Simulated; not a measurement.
# BSiH2 (doublet): from Hartree-Fock to the top rungs at distance Si1–H4 = 1.210 Å, cc-pVDZ

Aim: climb from Hartree-Fock through coupled cluster and multireference methods for BSiH2 (doublet) at one geometry and basis, and see what each rung misses.

Computed with an electronic-structure code, Gaussian basis. Level: cc-pVDZ, core rule «outside noble gas», up to 6 orbitals frozen.

The runs, in order: UHF; CCSD(T) on ROHF; CCSD(T) on UHF; BCCD(T) on ROHF; CISD; CCSDT(Q) on ROHF; CCSDT(Q) on UHF; CASSCF and MRCISD+Q, 3 electrons in 3 orbitals; CASSCF and NEVPT2, 3 electrons in 3 orbitals; CASSCF and MRCISD+Q, 9 electrons in 10 orbitals; CASSCF and NEVPT2, 9 electrons in 10 orbitals.

19 further runs of the same task are left out: 1 for a mislabelled method, 11 that didn't finish, 7 set aside as unsound or not needed.

**1. The system**

The geometry derives from a PBE0/def2-TZVP stationary point (not a proven minimum). One bond is set to the value named and the two fragments are kept rigid.

4 atoms, charge 0, spin multiplicity 2.

Atoms are counted from 1 here; the program's logs count them from 0.

Bond lengths: Si1–B2 1.954 Å, Si1–H3 1.501 Å, Si1–H4 1.210 Å. Angles: B2–Si1–H3 102.8°, B2–Si1–H4 102.8°, H3–Si1–H4 107.0°.

In the tables R marks a restricted open-shell determinant and U an unrestricted one; 'valence' is the active space of 9 electrons in 10 orbitals; 'pair' is the active space of 3 electrons in 3 orbitals; energies count from the table's Hartree-Fock row.

**2. UHF**

File in.yaml:

```yaml
crystal:
  periodic: [false, false, false]
  atoms:
    - {symbol: Si, position_ang: [-0.081207, 0.005762, 0.496223]}
    - {symbol: B, position_ang: [0.092267, 0.005761, -1.449921]}
    - {symbol: H, position_ang: [0.713568, -1.201076, 0.901641]}
    - {symbol: H, position_ang: [0.559558, 0.978740, 0.823078]}
basis:
  gaussian: {orbitals: cc-pVDZ}
magnetization: {spin_polarized: true, initial_magnetization: 1}
hamiltonian: {xc: hf}
output: {orbitals: {seedname: orbitals}}
```

Launch:

```
> dft run in.yaml --threads 1 --pin off --events-out ev --progress --plain --max-ram 2393MiB
```

Standard output:

```text
Functional definition: HF
  name "HF"
  cite "Fock, Z. Phys. 61, 126 (1930) doi:10.1007/BF01340294"
  parent pbe
  exchange = exact_x
  correlation = 0
402 factors; integrals over basis functions are off by at most 9.6e-4 eV
mean field evaluation 1: about -8558.1032 eV, gradient 9.4e0 eV
mean field evaluation 2: about -8558.1366 eV, gradient 9.4e0 eV
mean field evaluation 4: about -8559.4531 eV, gradient 1.9e0 eV
mean field evaluation 8: about -8559.6562 eV, gradient 8.8e-1 eV
mean field evaluation 16: about -8559.9078 eV, gradient 6.2e-3 eV
mean field evaluation 32: about -8559.9057 eV, gradient 1.9e-1 eV
mean field evaluation 64: about -8559.6991 eV, gradient 5.9e-1 eV
mean field evaluation 96: about -8559.7780 eV, gradient 4.3e-1 eV
mean field evaluation 128: about -8557.7654 eV, gradient 5.0e0 eV
mean field evaluation 160: about -8555.7251 eV, gradient 8.6e0 eV
mean field evaluation 192: about -8559.7709 eV, gradient 4.3e-1 eV
mean field evaluation 224: about -8559.1153 eV, gradient 9.2e-1 eV
mean field evaluation 256: about -8559.6491 eV, gradient 1.2e0 eV
mean field evaluation 288: about -8559.5287 eV, gradient 2.5e-4 eV
mean field -8559.93735161 eV, -314.5718955377 hartree, gradient 5.4e-6 eV, S^2 1.437021; 8 other end points of the search recorded, 0 dependent functions left out
reference -8559.93735161 eV, -314.5718955377 hartree; 11, 10 occupied and 31, 32 virtual orbitals, 402 factors
Total energy: -8559.93735161 eV, -314.5718955377 hartree
```

It took 1.1 s on 1 thread of Arm Neoverse V1, shared host.

From the report: ⟨S²⟩ of the determinant 1.437 (pure doublet: 0.75). The determinant is far from a pure spin state, so its energy mixes those of several spin states (harmless only where they are near-degenerate, as at dissociation).

**3. CCSD(T) on ROHF**

in.yaml, as its differences from that of step 2:

```diff
@@ -9,4 +9,3 @@
   gaussian: {orbitals: cc-pVDZ}
-magnetization: {spin_polarized: true, initial_magnetization: 1}
-hamiltonian: {xc: hf}
-output: {orbitals: {seedname: orbitals}}
+magnetization: {spin_polarized: false, initial_magnetization: 1}
+correlation: {method: ccsd_t, electrons: outside_noble_gas}
```

Launched as before.

Standard output (excerpt; [...] marks lines left out):

```text
Functional definition: HF
  name "HF"
  cite "Fock, Z. Phys. 61, 126 (1930) doi:10.1007/BF01340294"
  parent pbe
[...]
402 factors; integrals over basis functions are off by at most 9.6e-4 eV
[...]
mean field -8559.42616090 eV, -314.5531096255 hartree, gradient 1.9e-6 eV, S^2 0.750000; 7 other end points of the search recorded, 0 dependent functions left out
[...]
determinant -8559.42616090 eV, -314.5531096255 hartree, with singles and doubles -8564.77669000 eV, -314.7497379435 hartree
determinant -8559.21101660 eV, -314.5452032183 hartree, with singles and doubles -8564.62887345 eV, -314.7443057852 hartree
determinant -8559.17343408 eV, -314.5438220863 hartree, with singles and doubles -8564.74478564 eV, -314.7485654798 hartree
determinant -8557.78800727 eV, -314.4929085900 hartree, with singles and doubles -8563.50956831 eV, -314.7031720802 hartree
determinant -8556.65624981 eV, -314.4513172706 hartree, with singles and doubles -8562.36419323 eV, -314.6610803225 hartree
determinant -8559.42616090 eV, -314.5531096255 hartree, with singles and doubles -8564.78282503 eV, -314.7499634017 hartree
determinant -8559.21101660 eV, -314.5452032183 hartree, with singles and doubles -8564.77748126 eV, -314.7497670218 hartree
determinant -8559.17343408 eV, -314.5438220863 hartree, with singles and doubles -8564.79013208 eV, -314.7502319307 hartree
[...]
unrestricted determinant -8559.93735161 eV, -314.5718955377 hartree, S^2 1.4370
6 core orbitals not correlated: weight in the atoms' cores, before any rotation towards them, 1.000 or more for the frozen orbitals, at most 0.000 for the correlated occupied ones
reference -8559.42616090 eV, -314.5531096255 hartree; 5, 4 occupied and 31, 32 virtual orbitals, 402 factors
second order -4.21951375 eV of doubles, -0.05411754 eV of singles
cycle   1  -5.35666473 eV  change   -5.9e-7 eV  update   5.2e-6
perturbative correction -0.24878696 eV, -0.0091427521 hartree
Total energy: -8565.03161258 eV, -314.7591061754 hartree
```

Run time: 3.9 s. Hardware: 1 thread of Arm Neoverse V1, shared host.

From the report: correlation -5.6055 eV; T1 0.044; largest double amplitude 0.16.

**4. CCSD(T) on UHF**

in.yaml, as its differences from that of step 3:

```diff
@@ -9,3 +9,3 @@
   gaussian: {orbitals: cc-pVDZ}
-magnetization: {spin_polarized: false, initial_magnetization: 1}
+magnetization: {spin_polarized: true, initial_magnetization: 1}
 correlation: {method: ccsd_t, electrons: outside_noble_gas}
```

The command is unchanged.

Standard output (excerpt; [...] marks lines left out):

```text
Functional definition: HF
  name "HF"
  cite "Fock, Z. Phys. 61, 126 (1930) doi:10.1007/BF01340294"
  parent pbe
[...]
402 factors; integrals over basis functions are off by at most 9.6e-4 eV
[...]
mean field -8559.93735161 eV, -314.5718955377 hartree, gradient 2.6e-6 eV, S^2 1.437020; 20 other end points of the search recorded, 0 dependent functions left out
determinant -8559.93735161 eV, -314.5718955377 hartree, with singles and doubles -8564.65668188 eV, -314.7453277262 hartree
determinant -8559.90784302 eV, -314.5708111171 hartree, with singles and doubles -8564.71696463 eV, -314.7475430765 hartree
determinant -8559.54008886 eV, -314.5572964009 hartree, with singles and doubles -8563.71798314 eV, -314.7108311837 hartree
determinant -8559.27779650 eV, -314.5476573345 hartree, with singles and doubles -8563.76274346 eV, -314.7124760952 hartree
[...]
determinant -8557.90618723 eV, -314.4972516237 hartree, with singles and doubles -8563.46968154 eV, -314.7017062684 hartree
determinant -8557.68081727 eV, -314.4889694301 hartree, with singles and doubles -8562.14160845 eV, -314.6529004825 hartree
determinant -8559.93735161 eV, -314.5718955377 hartree, with singles and doubles -8564.70975048 eV, -314.7472779613 hartree
determinant -8559.90784302 eV, -314.5708111171 hartree, with singles and doubles -8564.76377441 eV, -314.7492633041 hartree
6 core orbitals not correlated: weight in the atoms' cores, before any rotation towards them, 1.000 or more for the frozen orbitals, at most 0.000 for the correlated occupied ones
reference -8559.90784302 eV, -314.5708111171 hartree; 5, 4 occupied and 31, 32 virtual orbitals, 402 factors
second order -3.48580460 eV of doubles, -0.00000000 eV of singles
cycle   1  -4.85593187 eV  change   -4.8e-7 eV  update   3.5e-6
perturbative correction -0.21725786 eV, -0.0079840792 hartree
Total energy: -8564.98103275 eV, -314.7572474010 hartree
```

It took 6.5 s on 1 thread of Arm Neoverse V1, shared host.

From the report: ⟨S²⟩ of the determinant 1.258 (pure doublet: 0.75); correlation -5.0732 eV; T1 0.085; largest double amplitude 0.16. The determinant is far from a pure spin state, so its energy mixes those of several spin states (harmless only where they are near-degenerate, as at dissociation).

**5. BCCD(T) on ROHF**

in.yaml, as its differences from that of step 4:

```diff
@@ -9,3 +9,3 @@
   gaussian: {orbitals: cc-pVDZ}
-magnetization: {spin_polarized: true, initial_magnetization: 1}
-correlation: {method: ccsd_t, electrons: outside_noble_gas}
+magnetization: {spin_polarized: false, initial_magnetization: 1}
+correlation: {method: bccd_t, electrons: outside_noble_gas}
```

The command is unchanged.

Standard output (excerpt; [...] marks lines left out):

```text
Functional definition: HF
  name "HF"
  cite "Fock, Z. Phys. 61, 126 (1930) doi:10.1007/BF01340294"
  parent pbe
[...]
402 factors; integrals over basis functions are off by at most 9.6e-4 eV
[...]
mean field -8559.42616090 eV, -314.5531096255 hartree, gradient 1.9e-6 eV, S^2 0.750000; 7 other end points of the search recorded, 0 dependent functions left out
[...]
determinant -8559.42616090 eV, -314.5531096255 hartree, with singles and doubles -8564.77669000 eV, -314.7497379435 hartree
determinant -8559.21101660 eV, -314.5452032183 hartree, with singles and doubles -8564.62887345 eV, -314.7443057852 hartree
determinant -8559.17343408 eV, -314.5438220863 hartree, with singles and doubles -8564.74478564 eV, -314.7485654798 hartree
determinant -8557.78800727 eV, -314.4929085900 hartree, with singles and doubles -8563.50956831 eV, -314.7031720802 hartree
[...]
determinant -8559.42616090 eV, -314.5531096255 hartree, with singles and doubles -8564.78282503 eV, -314.7499634017 hartree
determinant -8559.21101660 eV, -314.5452032183 hartree, with singles and doubles -8564.77748126 eV, -314.7497670218 hartree
determinant -8559.17343408 eV, -314.5438220863 hartree, with singles and doubles -8564.79013208 eV, -314.7502319307 hartree
[...]
unrestricted determinant -8559.93735161 eV, -314.5718955377 hartree, S^2 1.4370
6 core orbitals not correlated: weight in the atoms' cores, before any rotation towards them, 1.000 or more for the frozen orbitals, at most 0.000 for the correlated occupied ones
reference -8559.42616090 eV, -314.5531096255 hartree; 5, 4 occupied and 31, 32 virtual orbitals, 402 factors
second order -4.21951375 eV of doubles, -0.05411754 eV of singles
cycle   1  -5.34370888 eV  change    1.3e-2 eV  update   2.7e-2
[...]
cycle  15  -5.34134097 eV  change    1.5e-7 eV  update   9.0e-6
perturbative correction -0.25909386 eV, -0.0095215239 hartree
Total energy: -8565.02659573 eV, -314.7589218094 hartree
```

Run time: 4.5 s. Hardware: 1 thread of Arm Neoverse V1, shared host.

From the report: correlation -5.6004 eV; largest double amplitude 0.16.

**6. CISD**

in.yaml, as its differences from that of step 5:

```diff
@@ -10,2 +10,2 @@
 magnetization: {spin_polarized: false, initial_magnetization: 1}
-correlation: {method: bccd_t, electrons: outside_noble_gas}
+correlation: {active_space: {ras: {orbitals: [4, 1, 31], electrons: 9, max_holes: 2, max_particles: 2}, fixed_orbitals: true}}
```

Same command.

Standard output:

```text
Functional definition: HF
  name "HF"
  cite "Fock, Z. Phys. 61, 126 (1930) doi:10.1007/BF01340294"
  parent pbe
  exchange = exact_x
  correlation = 0
402 factors; integrals over basis functions are off by at most 9.6e-4 eV
mean field evaluation 1: about -8558.1270 eV, gradient 1.1e1 eV
mean field evaluation 2: about -8558.1597 eV, gradient 1.1e1 eV
mean field evaluation 4: about -8559.2667 eV, gradient 1.9e0 eV
mean field evaluation 8: about -8559.3811 eV, gradient 6.9e-1 eV
mean field evaluation 16: about -8559.4262 eV, gradient 4.3e-5 eV
mean field evaluation 32: about -8559.2110 eV, gradient 1.9e-3 eV
mean field -8559.42616090 eV, -314.5531096255 hartree, gradient 1.9e-6 eV, S^2 0.750000; 4 other end points of the search recorded, 0 dependent functions left out
reference -8559.42616090 eV, -314.5531096255 hartree; 11, 10 occupied and 31, 32 virtual orbitals, 402 factors
state -8564.33859782 eV, -314.7336383527 hartree
Total energy: -8564.33859782 eV, -314.7336383527 hartree
```

It took 1.4 s on 1 thread of Arm Neoverse V1, shared host.

From the report: 40,956 determinants.

**7. CCSDT(Q) on ROHF**

in.yaml, as its differences from that of step 6:

```diff
@@ -10,2 +10,2 @@
 magnetization: {spin_polarized: false, initial_magnetization: 1}
-correlation: {active_space: {ras: {orbitals: [4, 1, 31], electrons: 9, max_holes: 2, max_particles: 2}, fixed_orbitals: true}}
+correlation: {method: ccsdt_q, electrons: outside_noble_gas}
```

The command is unchanged.

Standard output (excerpt; [...] marks lines left out):

```text
Functional definition: HF
  name "HF"
  cite "Fock, Z. Phys. 61, 126 (1930) doi:10.1007/BF01340294"
  parent pbe
[...]
803 factors; integrals over basis functions are off by at most 2.2e-7 eV
[...]
mean field -8559.42619800 eV, -314.5531109890 hartree, gradient 1.9e-6 eV, S^2 0.750000; 7 other end points of the search recorded, 0 dependent functions left out
[...]
determinant -8559.42619800 eV, -314.5531109890 hartree, with singles and doubles -8564.77672400 eV, -314.7497391927 hartree
determinant -8559.21105490 eV, -314.5452046260 hartree, with singles and doubles -8564.62891073 eV, -314.7443071553 hartree
determinant -8559.17347154 eV, -314.5438234628 hartree, with singles and doubles -8564.74481573 eV, -314.7485665854 hartree
determinant -8557.78804843 eV, -314.4929101028 hartree, with singles and doubles -8563.50960806 eV, -314.7031735409 hartree
[...]
determinant -8559.42619800 eV, -314.5531109890 hartree, with singles and doubles -8564.78285889 eV, -314.7499646458 hartree
determinant -8559.21105490 eV, -314.5452046260 hartree, with singles and doubles -8564.77751374 eV, -314.7497682153 hartree
determinant -8559.17347154 eV, -314.5438234628 hartree, with singles and doubles -8564.79016559 eV, -314.7502331623 hartree
[...]
unrestricted determinant -8559.93739560 eV, -314.5718971543 hartree, S^2 1.4370
6 core orbitals not correlated: weight in the atoms' cores, before any rotation towards them, 1.000 or more for the frozen orbitals, at most 0.000 for the correlated occupied ones
reference -8559.42619800 eV, -314.5531109890 hartree; 5, 4 occupied and 31, 32 virtual orbitals, 803 factors
second order -4.21954209 eV of doubles, -0.05411770 eV of singles
cycle   1  -4.94618088 eV  change   -6.7e-1 eV  update   1.1e-1
[...]
cycle  27  -5.65416222 eV  change    6.8e-8 eV  update   8.7e-7
perturbative correction -0.01619756 eV, -0.0005952493 hartree
Total energy: -8565.09655778 eV, -314.7614928674 hartree
```

It took 30 s on 1 thread of Arm Neoverse V1, shared host; peak memory 0.28 GiB.

From the report: correlation -5.6704 eV; T1 0.045; largest double amplitude 0.19.

**8. CCSDT(Q) on UHF**

in.yaml, as its differences from that of step 7:

```diff
@@ -9,3 +9,3 @@
   gaussian: {orbitals: cc-pVDZ}
-magnetization: {spin_polarized: false, initial_magnetization: 1}
+magnetization: {spin_polarized: true, initial_magnetization: 1}
 correlation: {method: ccsdt_q, electrons: outside_noble_gas}
```

Same command.

Standard output (excerpt; [...] marks lines left out):

```text
Functional definition: HF
  name "HF"
  cite "Fock, Z. Phys. 61, 126 (1930) doi:10.1007/BF01340294"
  parent pbe
[...]
803 factors; integrals over basis functions are off by at most 2.2e-7 eV
[...]
mean field -8559.93739560 eV, -314.5718971543 hartree, gradient 2.7e-6 eV, S^2 1.437023; 20 other end points of the search recorded, 0 dependent functions left out
determinant -8559.93739560 eV, -314.5718971543 hartree, with singles and doubles -8564.65671409 eV, -314.7453289099 hartree
determinant -8559.90788485 eV, -314.5708126543 hartree, with singles and doubles -8564.71699746 eV, -314.7475442831 hartree
determinant -8559.54013438 eV, -314.5572980740 hartree, with singles and doubles -8563.71801935 eV, -314.7108325144 hartree
determinant -8559.27783859 eV, -314.5476588811 hartree, with singles and doubles -8563.76277142 eV, -314.7124771226 hartree
[...]
determinant -8557.68086634 eV, -314.4889712337 hartree, with singles and doubles -8562.14164669 eV, -314.6529018878 hartree
determinant -8559.93739560 eV, -314.5718971543 hartree, with singles and doubles -8564.70978478 eV, -314.7472792217 hartree
determinant -8559.90788485 eV, -314.5708126543 hartree, with singles and doubles -8564.76380671 eV, -314.7492644913 hartree
6 core orbitals not correlated: weight in the atoms' cores, before any rotation towards them, 1.000 or more for the frozen orbitals, at most 0.000 for the correlated occupied ones
reference -8559.90788485 eV, -314.5708126543 hartree; 5, 4 occupied and 31, 32 virtual orbitals, 803 factors
second order -3.48582236 eV of doubles, -0.00000000 eV of singles
cycle   1  -4.20436274 eV  change   -7.2e-1 eV  update   9.4e-2
[...]
cycle  28  -5.17058123 eV  change    2.2e-7 eV  update   8.4e-7
perturbative correction -0.02266592 eV, -0.0008329570 hartree
Total energy: -8565.10113200 eV, -314.7616609668 hartree
```

It took 32 s on 1 thread of Arm Neoverse V1, shared host; peak memory 0.25 GiB.

From the report: ⟨S²⟩ of the determinant 1.258 (pure doublet: 0.75); correlation -5.1932 eV; T1 0.111; largest double amplitude 0.23. The determinant is far from a pure spin state, so its energy mixes those of several spin states (harmless only where they are near-degenerate, as at dissociation).

**9. CASSCF and MRCISD+Q, 3 electrons in 3 orbitals**

in.yaml, as its differences from that of step 8:

```diff
@@ -9,3 +9,3 @@
   gaussian: {orbitals: cc-pVDZ}
-magnetization: {spin_polarized: true, initial_magnetization: 1}
-correlation: {method: ccsdt_q, electrons: outside_noble_gas}
+magnetization: {spin_polarized: false, initial_magnetization: 1}
+correlation: {method: fic_mrcisd_q, electrons: outside_noble_gas, active_space: {window: {electrons: 3, orbitals: 3}}}
```

The command is unchanged.

Standard output (excerpt; [...] marks lines left out):

```text
Functional definition: HF
  name "HF"
  cite "Fock, Z. Phys. 61, 126 (1930) doi:10.1007/BF01340294"
  parent pbe
[...]
402 factors; integrals over basis functions are off by at most 9.6e-4 eV
[...]
mean field -8559.42616090 eV, -314.5531096255 hartree, gradient 1.9e-6 eV, S^2 0.750000; 4 other end points of the search recorded, 0 dependent functions left out
reference -8559.42616090 eV, -314.5531096255 hartree; 11, 10 occupied and 31, 32 virtual orbitals, 402 factors
state -8560.36903180 eV, -314.5877594919 hartree
contracted CI cycle   1: correlation 0.00000000 eV, 0.0000000000 hartree, residual 1.48e1 eV
contracted CI cycle   2: correlation -4.04618987 eV, -0.1486947353 hartree, residual 2.34e0 eV
contracted CI cycle   3: correlation -4.17827452 eV, -0.1535487566 hartree, residual 7.51e-1 eV
contracted CI cycle   4: correlation -4.19264526 eV, -0.1540768714 hartree, residual 2.86e-1 eV
contracted CI cycle   5: correlation -4.19485912 eV, -0.1541582294 hartree, residual 1.23e-1 eV
contracted CI cycle   6: correlation -4.19527761 eV, -0.1541736085 hartree, residual 5.41e-2 eV
contracted CI cycle   7: correlation -4.19536360 eV, -0.1541767687 hartree, residual 2.50e-2 eV
contracted CI cycle   8: correlation -4.19538237 eV, -0.1541774583 hartree, residual 1.22e-2 eV
contracted CI cycle   9: correlation -4.19538684 eV, -0.1541776228 hartree, residual 5.71e-3 eV
contracted CI cycle  10: correlation -4.19538769 eV, -0.1541776540 hartree, residual 2.22e-3 eV
contracted CI cycle  11: correlation -4.19538781 eV, -0.1541776585 hartree, residual 8.01e-4 eV
state -8560.36903180 eV, -314.5877594919 hartree; corrected -8564.99937864 eV, -314.7579215998 hartree
Total energy: -8564.99937864 eV, -314.7579215998 hartree
```

It took 1 s on 1 thread of Arm Neoverse V1, shared host.

From the report: 9 determinants; active occupations 1.78, 1.01, 0.21.

**10. CASSCF and NEVPT2, 3 electrons in 3 orbitals**

in.yaml, as its differences from that of step 9:

```diff
@@ -10,2 +10,2 @@
 magnetization: {spin_polarized: false, initial_magnetization: 1}
-correlation: {method: fic_mrcisd_q, electrons: outside_noble_gas, active_space: {window: {electrons: 3, orbitals: 3}}}
+correlation: {method: sc_nevpt2, electrons: outside_noble_gas, active_space: {window: {electrons: 3, orbitals: 3}}}
```

Same command.

Standard output:

```text
Functional definition: HF
  name "HF"
  cite "Fock, Z. Phys. 61, 126 (1930) doi:10.1007/BF01340294"
  parent pbe
  exchange = exact_x
  correlation = 0
402 factors; integrals over basis functions are off by at most 9.6e-4 eV
mean field evaluation 1: about -8558.1270 eV, gradient 1.1e1 eV
mean field evaluation 2: about -8558.1597 eV, gradient 1.1e1 eV
mean field evaluation 4: about -8559.2667 eV, gradient 1.9e0 eV
mean field evaluation 8: about -8559.3811 eV, gradient 6.9e-1 eV
mean field evaluation 16: about -8559.4262 eV, gradient 4.3e-5 eV
mean field evaluation 32: about -8559.2110 eV, gradient 1.9e-3 eV
mean field -8559.42616090 eV, -314.5531096255 hartree, gradient 1.9e-6 eV, S^2 0.750000; 4 other end points of the search recorded, 0 dependent functions left out
reference -8559.42616090 eV, -314.5531096255 hartree; 11, 10 occupied and 31, 32 virtual orbitals, 402 factors
state -8560.36903180 eV, -314.5877594919 hartree
state -8560.36903180 eV, -314.5877594919 hartree; corrected -8563.87541886 eV, -314.7166168399 hartree
Total energy: -8563.87541886 eV, -314.7166168399 hartree
```

Wall time 0.75 s (1 thread of Arm Neoverse V1, shared host).

From the report: 9 determinants; active occupations 1.78, 1.01, 0.21.

[end of part 1 of 2]
